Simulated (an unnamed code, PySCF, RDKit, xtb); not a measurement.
# SiO2: from the formula to a structure, part 2 of 2

Only the formula SiO2 is given. Aim: find the structure of lowest free energy at 298.15 K, then its properties.

xtb, the unnamed code and PySCF; isolated molecules.

### Step 14. Electronic excitations (TD-B3LYP/def2-SVPD)

An in-house driver calls PySCF's response routines at TD-B3LYP/def2-SVPD; it has no typed input.

Log:

```text
coarse grid: 3800 points
cycle   1  E = -439.3413022769  dE =  5.238e-01  |g| = 1.254e+00  |ddm| = 2.392e+00
cycle   2  E = -437.5140461391  dE =  1.827e+00  |g| = 3.032e+00  |ddm| = 3.830e+00
cycle   3  E = -439.6869966206  dE = -2.173e+00  |g| = 7.745e-02  |ddm| = 3.004e+00
cycle   4  E = -439.6888990370  dE = -1.902e-03  |g| = 2.496e-02  |ddm| = 1.441e-01
cycle   5  E = -439.6890482698  dE = -1.492e-04  |g| = 7.175e-03  |ddm| = 5.869e-02
cycle   6  E = -439.6890576678  dE = -9.398e-06  |g| = 1.589e-03  |ddm| = 5.407e-03
final grid: 34344 points
cycle   7  E = -439.7601264685  dE =  2.719e-06  |g| = 6.635e-03  |ddm| = 1.465e-02
cycle   8  E = -439.7600844718  dE =  4.200e-05  |g| = 1.590e-02  |ddm| = 1.532e-02
cycle   9  E = -439.7601351309  dE = -5.066e-05  |g| = 1.921e-04  |ddm| = 1.150e-02
cycle  10  E = -439.7601351404  dE = -9.552e-09  |g| = 2.396e-05  |ddm| = 6.022e-04
cycle  11  E = -439.7601351405  dE = -1.251e-10  |g| = 4.427e-06  |ddm| = 3.179e-05
converged SCF energy = -439.7601351405

Static polarisability (au): isotropic 30.131, principal 25.173 25.173 40.048

Singlet excitations
state   eV       nm        f      main configurations
  1   4.2858    289.3   0.00000   H->L 0.79, H-1->L 0.20
  2   4.2858    289.3   0.00000   H-1->L 0.79, H->L 0.20
  3   5.6553    219.2   0.06791   H-3->L 0.87, H-2->L 0.12
  4   5.6553    219.2   0.06791   H-2->L 0.87, H-3->L 0.12
  5   6.1698    201.0   0.05098   H-4->L 0.81, H->L+2 0.09, H-1->L+1 0.09
  6   6.9167    179.3   0.00000   H-1->L+2 0.48, H->L+1 0.48
  7   7.0886    174.9   0.00000   H-1->L+2 0.49, H->L+1 0.49
  8   7.0886    174.9   0.00000   H-1->L+1 0.49, H->L+2 0.49

Triplet excitations (Tamm-Dancoff, eV): 3.8576 3.8576 4.7840
```

The roots found:

```tsv
excited state	energy (eV)	strength
1	4.286	0.0000
2	4.286	0.0000
3	5.655	0.0679
4	5.655	0.0679
5	6.170	0.0510
6	6.917	0.0000
7	7.089	0.0000
8	7.089	0.0000
```

### Step 15. NMR shieldings (GIAO PBE0/pcSseg-1)

An in-house driver calls PySCF's response routines at GIAO PBE0/pcSseg-1; it has no typed input.

Log:

```text
coarse grid: 3800 points
cycle   1  E = -439.2801165733  dE =  4.852e-01  |g| = 1.221e+00  |ddm| = 2.056e+00
cycle   2  E = -438.0604197372  dE =  1.220e+00  |g| = 2.652e+00  |ddm| = 2.474e+00
cycle   3  E = -439.5886353246  dE = -1.528e+00  |g| = 7.772e-02  |ddm| = 1.836e+00
cycle   4  E = -439.5905006453  dE = -1.865e-03  |g| = 2.764e-02  |ddm| = 1.241e-01
cycle   5  E = -439.5906498460  dE = -1.492e-04  |g| = 8.274e-03  |ddm| = 2.962e-02
cycle   6  E = -439.5906624138  dE = -1.257e-05  |g| = 1.163e-03  |ddm| = 4.058e-03
cycle   7  E = -439.5906626524  dE = -2.387e-07  |g| = 1.634e-04  |ddm| = 6.920e-04
final grid: 34344 points
cycle   8  E = -439.6290216775  dE =  1.281e-05  |g| = 1.174e-02  |ddm| = 9.327e-03
cycle   9  E = -439.6289326035  dE =  8.907e-05  |g| = 2.468e-02  |ddm| = 1.978e-02
cycle  10  E = -439.6290461600  dE = -1.136e-04  |g| = 5.940e-04  |ddm| = 1.444e-02
cycle  11  E = -439.6290462383  dE = -7.833e-08  |g| = 4.950e-05  |ddm| = 6.222e-04
cycle  12  E = -439.6290462388  dE = -4.899e-10  |g| = 7.947e-06  |ddm| = 3.286e-05
converged SCF energy = -439.6290462388

GIAO shielding tensors (ppm)
atom      isotropic    diamagn.    paramagn.     s11        s22        s33       span
  0 O      167.452     392.416    -224.964     43.432     43.432    415.493    372.061
  1 O      167.452     392.416    -224.964     43.432     43.432    415.493    372.061
  2 Si     328.574     884.295    -555.721     51.948     51.948    881.825    829.877
```

Isotropic shieldings, averaged over atoms that the bond graph makes equivalent (absolute, not shifts):

```tsv
atoms	shielding (ppm)
O1, O2	167.5
Si3	328.6
```

### Step 16. The cation at the same geometry (PBE0/def2-TZVPD)

input.yaml reads:

```yaml
crystal:
  periodic: [false, false, false]
  atoms:
    - {symbol: O, position_ang: [0.000000, 0.000000, -1.525643]}
    - {symbol: O, position_ang: [0.000000, 0.000000, 1.525643]}
    - {symbol: Si, position_ang: [0.000000, 0.000000, 0.000000]}
basis:
  gaussian:
    orbitals: def2-TZVPD
hamiltonian:
  xc: pbe0
total_charge: 1
magnetization:
  spin_polarized: true
  initial_magnetization: 1
```

Launch:

```console
$ dft run input.yaml --threads 1 --pin off --max-ram 2610MiB --events-out events.jsonl --progress --plain --runs-dir runs
```

Log:

```text
Warning: RAYON_NUM_THREADS=1 ignored (pool sized by the plan → 1); use --threads N
[... 2 set-up lines as earlier in the session ...]
  parameter a = 0.25
  parameter kappa = 0.804
  parameter beta = 0.06672455060314922
  exchange = (1 - a)*pbe_x(kappa = kappa, mu = beta*pi^2/3) + a*exact_x
  correlation = pbe_c(beta = beta)
664 factors; their error is unknown
mean field evaluation 1: about -11935.8582 eV, gradient 7.1e1 eV
mean field evaluation 2: about -11878.2044 eV, gradient 1.3e2 eV
mean field evaluation 4: about -11953.4475 eV, gradient 2.6e0 eV
mean field evaluation 8: about -11953.4964 eV, gradient 9.2e-2 eV
mean field evaluation 16: about -11953.4966 eV, gradient 4.0e-5 eV
mean field -11953.49656313 eV, -439.2828963239 hartree, gradient 4.0e-5 eV, S^2 0.802925; 3 other end points of the search recorded, 0 dependent functions left out
reference -11953.49659497 eV, -439.2828974943 hartree; 15, 14 occupied and 108, 109 virtual orbitals, 664 factors
Total energy: -11953.49659497 eV, -439.2828974943 hartree
```

It took 4.2 s on 1 thread of Arm Neoverse V2, shared host.

Difference from the parent: 12.44 eV.

### Step 17. The anion at the same geometry (PBE0/def2-TZVPD)

Changes to input.yaml since step 16:

```diff
@@ -9,5 +9,3 @@
     orbitals: def2-TZVPD
-hamiltonian:
-  xc: pbe0
-total_charge: 1
+total_charge: -1
 magnetization:
@@ -15 +13,5 @@
   initial_magnetization: 1
+hamiltonian:
+  xc: pbe0
+scf:
+  lower_state_search: "off"
```

Launch:

```console
$ dft run input.yaml --threads 1 --pin off --max-ram 2610MiB --events-out events.jsonl --progress --plain --runs-dir runs
```

Log (excerpt; [...] marks lines left out):

```text
Warning: RAYON_NUM_THREADS=1 ignored (pool sized by the plan → 1); use --threads N
[... 2 set-up lines as earlier in the session ...]
[...]
664 factors; their error is unknown
[...]
mean field -11967.55858266 eV, -439.7996660102 hartree, gradient 1.3e-6 eV, S^2 0.758734; 0 other end points of the search recorded, 0 dependent functions left out
reference -11967.55861210 eV, -439.7996670922 hartree; 16, 15 occupied and 107, 108 virtual orbitals, 664 factors
Total energy: -11967.55861210 eV, -439.7996670922 hartree
Checks for a lower state left out: stability, starts, cluster_reference, orbital_swaps, neighbouring_geometries, increment
```

Wall time 1.8 s (1 thread of Arm Neoverse V2, shared host).

Parent less the species with the added electron: 1.62 eV.

### Step 18. The triplet at the same geometry (PBE0/def2-TZVPD)

Changes to input.yaml since step 17:

```diff
@@ -9,9 +9,6 @@
     orbitals: def2-TZVPD
-total_charge: -1
 magnetization:
   spin_polarized: true
-  initial_magnetization: 1
+  initial_magnetization: 2
 hamiltonian:
   xc: pbe0
-scf:
-  lower_state_search: "off"
```

Launch:

```console
$ dft run input.yaml --threads 1 --pin off --max-ram 2610MiB --events-out events.jsonl --progress --plain --runs-dir runs
```

Log (excerpt; [...] marks lines left out):

```text
Warning: RAYON_NUM_THREADS=1 ignored (pool sized by the plan → 1); use --threads N
[... 7 set-up lines as earlier in the session ...]
664 factors; their error is unknown
mean field evaluation 1: about -11955.9045 eV, gradient 4.3e1 eV
mean field evaluation 2: about -11937.2514 eV, gradient 8.1e1 eV
mean field evaluation 4: about -11962.2261 eV, gradient 1.2e0 eV
mean field evaluation 8: about -11962.2535 eV, gradient 2.6e-2 eV
mean field evaluation 16: about -11962.2535 eV, gradient 8.5e-5 eV
mean field -11962.25347593 eV, -439.6047069339 hartree, gradient 9.6e-6 eV, S^2 2.025787; 2 other end points of the search recorded, 0 dependent functions left out
reference -11962.25351532 eV, -439.6047083815 hartree; 16, 14 occupied and 107, 109 virtual orbitals, 664 factors
Total energy: -11962.25351532 eV, -439.6047083815 hartree
```

It took 4.8 s on 1 thread of Arm Neoverse V2, shared host.

It lies 3.69 eV above the singlet.

### Step 19. Stability of the closed-shell solution (PBE0/def2-SVP)

run.py reads:

```python
from pyscf import gto, dft

mol = gto.M(
    atom='O 0.000000 0.000000 -1.525643; O 0.000000 0.000000 1.525643; Si 0.000000 0.000000 0.000000',
    verbose=3,
    max_memory=1860,
    charge=0,
    spin=0,
    basis='def2-svp',
)

mf = dft.RKS(mol, xc='pbe0')
mf = mf.density_fit(auxbasis='def2-universal-jkfit')
mf.max_cycle = 100
mf.grids.level = 3
mf.kernel()
if not mf.converged:
    mf = mf.newton().run(mf.mo_coeff, mf.mo_occ)

e_final = mf.e_tot
print('E = %.10f Eh' % e_final)
mo_i, mo_e, stable_i, stable_e = mf.stability(internal=True, external=True, return_status=True)
print('stable: internal', stable_i, 'external', stable_e)
```

Launch:

```console
$ OMP_NUM_THREADS=1 python run.py
```

Log:

```text
converged SCF energy = -439.434454416654
E = -439.4344544167 Eh
<class 'pyscf.df.df_jk.DFRKS'> wavefunction is stable in the internal stability analysis
<class 'pyscf.df.df_jk.DFRKS'> wavefunction is stable in the real -> complex stability analysis
<class 'pyscf.df.df_jk.DFRKS'> wavefunction is stable in the RHF/RKS -> UHF/UKS stability analysis
stable: internal True external True
```

### Step 20. Summary of results

What follows sums up all 2 parts.

| quantity | value |
| --- | --- |
| lowest structure found | O=[Si]=O, singlet, D∞h |
| next finalist | O=[Si]=O, triplet, 55.9 kcal/mol higher in G |
| share at equilibrium, among the finalists | 100.0 % |
| funnel | 2 starts, 1 minima at GFN2-xTB, 2 screening runs, 2 relaxed, 2 ranked |
| harmonic wavenumbers, lowest and highest (r2SCAN-D4/def2-SVP) | 293 and 1443 cm⁻¹ |
| rotational constants, same geometry | 0.2263 cm⁻¹ |
| dipole moment (PBE0/def2-TZVPD) | 0.00 D |
| HOMO energy (PBE0/def2-TZVPD) | -9.96 eV |
| LUMO energy (PBE0/def2-TZVPD) | -3.67 eV |
| HOMO–LUMO gap (PBE0/def2-TZVPD) | 6.30 eV |
| lowest excitation (TD-B3LYP/def2-SVPD) | 4.29 eV (f = 0.000) |
| lowest triplet excitation, same level, Tamm-Dancoff | 3.86 eV |
| vertical ionisation energy | 12.44 eV |
| vertical electron affinity | 1.62 eV |
| vertical triplet less singlet | +3.69 eV |

In words: The lowest structure found is `O=[Si]=O`. The margin of 55.9 kcal/mol over the next finalist is beyond the usual error of the last level; it says nothing of structures that weren't ranked. r2SCAN-D4/def2-SVP, r2SCAN-D4/def2-SVP, relaxed, HF/def2-TZVPP and MP2/def2-TZVPP already put its bonding pattern lowest among the structures in one piece. A large T1 diagnostic among the finalists warns that one reference determinant may not suffice. It concerns: the winner; the finalist O=[Si]=O (triplet). Measured bands beside the harmonic value that lies nearest after scaling by 0.96 (printed unscaled): 1417 cm⁻¹ (molecule matrix; “Separate silicate and carbonaceous solids formed from mixed atomic and molecular species diffusing in neon ice”, 2020, arxiv:2002.10728), calculated 1443 cm⁻¹. The calculated value lies +1.8 % away; anharmonicity is left out, and bands are matched by nearness alone, so a match can be wrong and a large miss can look smaller than it is. Of 2 measured bands 1 are shown: one to each calculated mode, the highest modes. The search is not exhaustive (a finite list of starts, one conformer a finalist), so a lower isomer can't be ruled out.
